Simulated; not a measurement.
According to the unnamed program at the PBE+D3(BJ) level (PAW), Fe in the bcc (W type) structure (Im-3m) relaxes to a = 2.805 Å.

Electronic character: metallic (no gap). The magnetic state found is ferromagnetic. The net moment is 2.11 μB per atom.

The bulk modulus is 210 GPa. The relaxed-ion elastic constants in GPa are C11 = 307, C12 = 165, C44 = 129. The elastic constants imply a Debye temperature near 518 K.

Measured, for comparison: a (Å) 2.853 [static lattice; 0 K; as given in Daniel Mejia-Rodriguez, S. B. Trickey, Physical review. B. (2018), arXiv:1807.09216] against 2.805; B₀ (GPa) 174 [static lattice; 0 K; as given in H. Levämäki, M. P. J. Punkkinen, K. Kokko et al., Physical Review B (2014), arXiv:1402.3671] against 210; C11 (GPa) 243 [0 K or low temperature; 4 K; as given in Xianwei Sha, R. E. Cohen, Physical Review B (2006), arXiv:cond-mat/0612308] against 307. The calculation is for a static lattice.

Symmetry was held in the PBE+D3(BJ) relaxation. The final state is ferromagnetic, chosen from 3 collinear starts compared on coarse meshes (ties went to the first, and starts can fall back to one state), not a proven ground state. Textbook magnetic order: ferromagnetic. The pairwise dispersion correction was not fitted to metals. As this level gives no gap, shear constants depend on the k-mesh and smearing (Fermi–Dirac, 0.1 eV here). On the denser mesh and wider smearing of the elastic run this cell carries a stress of 0.5 GPa.

Potentials: the later of the program's two PAW sets.
